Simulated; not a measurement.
Lattice thermal conductivity of rock salt AgCl

Method: the phonon Boltzmann equation with three-phonon and isotope scattering; PBEsol; third-order constants from a 54-atom supercell out to 5.8 Å, harmonic mesh 6×6×6, k mesh 6×6×6, scattering mesh 17×17×17. Unless called populations, κ holds the coherence term between modes besides the Boltzmann populations.

| T (K) | κ (W/m/K) | κ, relaxation time | coherences (mean) |
|---|---|---|---|
| 100 | 1.5 | 1.5 | 0.20 |
| 150 | 1.1 | 1.1 | 0.24 |
| 200 | 0.90 | 0.90 | 0.25 |
| 250 | 0.77 | 0.77 | 0.25 |
| 300 | 0.69 | 0.68 | 0.25 |
| 400 | 0.57 | 0.57 | 0.24 |
| 500 | 0.49 | 0.49 | 0.23 |

The highest phonon frequency is 5.9 THz and the exponent n of κ ∝ T⁻ⁿ above 300 K is 0.67.

Computed at 300 K against measurement: lattice thermal conductivity 0.685 computed, 1 measured W/(m K) (-31 %; Cormac Toher, Corey Oses, Jose J. Plata et al., Physical Review Materials (2017), arXiv:1611.05714).  

Supercell, cutoff and meshes were set by a common rule and not converged for this crystal in particular.

Whether this phase is the stable one at each condition was not tested.

The PAW data sets were generated under PBE and serve the other functionals too.
